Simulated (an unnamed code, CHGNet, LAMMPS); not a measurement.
Elastic constant C13 of rutile SnO₂: levels of theory against measurement

Reference value: 156 GPa (measured, temperature not stated, no zero-point or thermal correction; as tabulated in Oses et al. (2018), arXiv:1811.08464).

Problem. What do ionic model woodley1999, CHGNet-r²SCAN, LDA, PBE, r²SCAN give, and how far is each from the reference?

Solution. 
```
level (code)                                  value (GPa)  cell (Å³/atom)  difference (%)
--------------------------------------------  -----------  --------------  --------------
ionic model woodley1999 (rigid ions, LAMMPS)          225           11.91             +44
CHGNet-r²SCAN                                         140           12.15           -10.3
LDA (unnamed code)                                          155           11.86            -0.6
PBE (unnamed code)                                          128           12.58           -17.9
r²SCAN (unnamed code)                                       152           12.09            -2.6
```

Leaving aside ionic model woodley1999 (such potentials are often fitted to it): The reference's temperature isn't stated, so close values are not ranked against it.

The measured value isn't corrected to a static lattice, so vibrations enter the comparison.  Each level is taken at its own relaxed cell. Cutoffs differ between the levels. The unnamed code's density-functional and Hartree–Fock values are scalar-relativistic unless marked +SOC, with PAW data made under PBE.

Empirical potentials (ionic model woodley1999) are fitted to chosen data: where that held the value shown, agreement is built in, and what lay outside the fit can be far off. Machine-learned potentials (CHGNet-r²SCAN) are trained on DFT data: a solid inside that data is no test of them.

Differences are worked out from the printed values.

The unnamed code is a quantum-chemistry and plane-wave program.
